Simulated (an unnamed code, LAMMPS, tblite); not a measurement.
Ladder of methods for the lattice parameter a of zinc-blende CdS (metastable phase)

Reference value: 5.832 Å (measured, room temperature, not corrected to a static lattice, our sources range from 5.818 to 5.832; as tabulated in arXiv:1206.3780).

Task: What do ionic model fan2014, GFN1-xTB, LDA, PBE, PBE-D4, HSE06, Hartree–Fock give, and how far is each from the reference?

Result: 
```json
[
 {"level (code)": "ionic model fan2014 (rigid ions, LAMMPS)", "value (Å)": "5.809", "difference (%)": "-0.39"},
 {"level (code)": "GFN1-xTB (tblite)", "value (Å)": "6.017", "difference (%)": "+3.17"},
 {"level (code)": "LDA (unnamed code)", "value (Å)": "5.757", "difference (%)": "-1.29"},
 {"level (code)": "PBE (unnamed code)", "value (Å)": "5.927", "difference (%)": "+1.63"},
 {"level (code)": "PBE-D4 (unnamed code)", "value (Å)": "5.853", "difference (%)": "+0.36"},
 {"level (code)": "HSE06 (unnamed code)", "value (Å)": "5.886", "difference (%)": "+0.93"},
 {"level (code)": "Hartree–Fock (unnamed code)", "value (Å)": "6.038", "difference (%)": "+3.53"}
]
```

Leaving aside ionic model fan2014 (such potentials are often fitted to it): The reference is not for a static lattice or low temperature, so close values are not ranked against it. Off by more than 1.25 %, or 1.75 % on the side where a correction would as a rule narrow the miss (bounds picked here): Hartree–Fock (+3.53 %), GFN1-xTB (+3.17 %), PBE (+1.63 %).

The measured value isn't corrected to a static lattice, so vibrations enter the comparison. A static lattice is as a rule a little smaller than the measured one.  GFN1-xTB: the method was fitted mainly to molecules. GFN1-xTB: the gap of the solid is closed in this run. GFN1-xTB: the run uses a supercell at the zone centre in place of a k mesh. Hartree–Fock: the cell's volume is over a tenth larger than the measured one, in the same zinc-blende structure; the method leaves out electron correlation, dispersion included. Cutoffs and k meshes differ between the levels. The unnamed code's density-functional and Hartree–Fock values are scalar-relativistic unless marked +SOC, with PAW data made under PBE.

Empirical potentials (ionic model fan2014) are fitted to chosen data: where that held the value shown, agreement is built in, and what lay outside the fit can be far off.

Differences are worked out from the printed values.

The unnamed code is a quantum-chemistry and plane-wave program.
